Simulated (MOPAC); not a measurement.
Job for MOPAC: PM6 on CH4S (SMILES CS).

```
PM6 1SCF PRECISE CHARGE=0 THREADS=1
CH4S

C      0.90059686 1     0.72766348 1     3.08637256 1
S     -0.73699858 1    -0.07169051 1     3.06999601 1
H      0.90601075 1     1.60187676 1     3.73383551 1
H      1.59349010 1    -0.01030070 1     3.48716050 1
H      1.21811711 1     0.99783166 1     2.08128226 1
H     -1.42547954 1     0.97031069 1     2.57631322 1
```

The log:

```
*******************************************************************************
 **                                                                           **
 **                              MOPAC v23.2.5                                **
 **                                                                           **
 *******************************************************************************
 ** MOPAC's Digital Object Identifier: https://doi.org/10.5281/zenodo.6511958 **
 **                                                                           **
 ** Please cite the open-source release paper for use of this MOPAC version:  **
 ** J. E. Moussa and J. J. P. Stewart (2026)                                  **
 ** MOPAC: An open-source semiempirical molecular orbital program             **
 ** J. Open Source Softw., 11(119), 8025, https://doi.org/10.21105/joss.08025 **
 *******************************************************************************

                              PM6 CALCULATION RESULTS

 *******************************************************************************
 *  PM6        - The PM6 Hamiltonian to be used
 *
 *
 *
 *                 CHARGE ON SYSTEM = 0
 *
 *
 *
 *  PRECISE    - TIGHTER CRITERIA TO BE USED
 *  1SCF       - DO 1 SCF AND THEN STOP
 *  THREADS=1  - MULTI-THREADING NOT USED
 *  T=         - A TIME OF 172800.0 SECONDS REQUESTED
 *  DUMP=N     - RESTART FILE WRITTEN EVERY 7200.0 SECONDS REQUESTED
 *******************************************************************************
PM6 1SCF PRECISE CHARGE=0 THREADS=1
 CH4S

   ATOM   CHEMICAL          X               Y               Z
  NUMBER   SYMBOL      (ANGSTROMS)     (ANGSTROMS)     (ANGSTROMS)

     1       C          0.90059686  *   0.72766348  *   3.08637256  *
     2       S         -0.73699858  *  -0.07169051  *   3.06999601  *
     3       H          0.90601075  *   1.60187676  *   3.73383551  *
     4       H          1.59349010  *  -0.01030070  *   3.48716050  *
     5       H          1.21811711  *   0.99783166  *   2.08128226  *
     6       H         -1.42547954  *   0.97031069  *   2.57631322  *



          CARTESIAN COORDINATES

    NO.       ATOM           X           Y           Z

     1         C          0.9006      0.7277      3.0864
     2         S         -0.7370     -0.0717      3.0700
     3         H          0.9060      1.6019      3.7338
     4         H          1.5935     -0.0103      3.4872
     5         H          1.2181      0.9978      2.0813
     6         H         -1.4255      0.9703      2.5763

 General Reference for PM6:
 "Optimization of Parameters for Semiempirical Methods V: Modification of NDDO Approximations
 and Application to 70 Elements", J. J. P. Stewart, J. Mol. Mod., 13, 1173-1213 (2007)
 URL: https://link.springer.com/article/10.1007/s00894-007-0233-4

           Empirical Formula: C H4 S  =     6 atoms



      MOLECULAR POINT GROUP   :   Cs


      RHF CALCULATION, NO. OF DOUBLY OCCUPIED LEVELS = 7


 -------------------------------------------------------------------------------
 PM6 1SCF PRECISE CHARGE=0 THREADS=1
 CH4S



     1SCF WAS SPECIFIED, SO BFGS WAS NOT USED
     SCF FIELD WAS ACHIEVED


                              PM6 CALCULATION
                                                       MOPAC v23.2.5 Linux




          FINAL HEAT OF FORMATION =         -3.12173 KCAL/MOL =     -13.06133 KJ/MOL


          COSMO AREA              =         82.22 SQUARE ANGSTROMS
          COSMO VOLUME            =         65.54 CUBIC ANGSTROMS

          IONIZATION POTENTIAL    =          8.954535 EV
          HOMO LUMO ENERGIES (EV) =         -8.955  0.478
          NO. OF FILLED LEVELS    =          7
          MOLECULAR WEIGHT        =         48.1026         POINT GROUP:  Cs

          MOLECULAR DIMENSIONS (Angstroms)

            Atom       Atom       Distance
            H     6    H     4     3.30234
            S     2    H     3     2.12820
            H     5    S     2     1.61984


          SCF CALCULATIONS        =          1





   ATOM   CHEMICAL          X               Y               Z
  NUMBER   SYMBOL      (ANGSTROMS)     (ANGSTROMS)     (ANGSTROMS)

     1       C          0.90059686  *   0.72766348  *   3.08637256  *
     2       S         -0.73699858  *  -0.07169051  *   3.06999601  *
     3       H          0.90601075  *   1.60187676  *   3.73383551  *
     4       H          1.59349010  *  -0.01030070  *   3.48716050  *
     5       H          1.21811711  *   0.99783166  *   2.08128226  *
     6       H         -1.42547954  *   0.97031069  *   2.57631322  *

                             CARTESIAN COORDINATES

   1    C        0.900596860     0.727663480     3.086372560
   2    S       -0.736998580    -0.071690510     3.069996010
   3    H        0.906010750     1.601876760     3.733835510
   4    H        1.593490100    -0.010300700     3.487160500
   5    H        1.218117110     0.997831660     2.081282260
   6    H       -1.425479540     0.970310690     2.576313220


           Empirical Formula: C H4 S  =     6 atoms



      MOLECULAR POINT GROUP   :   Cs


                  EIGENVALUES
 -29.94459 -23.52283 -15.10503 -14.69132 -13.22687 -11.16826  -8.95453   0.47797
   1.22387   2.51630   2.58407   2.63983   2.96943   3.86363   5.30957   5.36386
   6.14929


              NET ATOMIC CHARGES AND DIPOLE CONTRIBUTIONS

  ATOM NO.   TYPE          CHARGE      No. of ELECS.   s-Pop       p-Pop       d-Pop
    1          C          -0.491056        4.4911     1.09973     3.39133
    2          S          -0.205289        6.2053     1.92335     4.14855     0.13339
    3          H           0.171171        0.8288     0.82883
    4          H           0.178841        0.8212     0.82116
    5          H           0.171332        0.8287     0.82867
    6          H           0.175002        0.8250     0.82500
 DIPOLE           X         Y         Z       TOTAL
 POINT-CHG.     0.520     1.299    -0.363     1.446
 HYBRID         0.398     0.095     0.039     0.411
 SUM            0.918     1.395    -0.324     1.701


          ATOMIC ORBITAL ELECTRON POPULATIONS

     Atom    s        px        py        pz      x^2-y^2     xz        z^2       yz        xy
    1  C   1.09973   1.04243   1.15993   1.18897
    2  S   1.92335   0.98491   1.28538   1.87827   0.01541   0.01789   0.01991   0.01818   0.06199
    3  H   0.82883
    4  H   0.82116
    5  H   0.82867
    6  H   0.82500

 **********************
 *                    *
 * JOB ENDED NORMALLY *
 *                    *
 **********************




 == MOPAC DONE ==
```

The run finished.

Cost: very roughly 0.010 core-seconds.
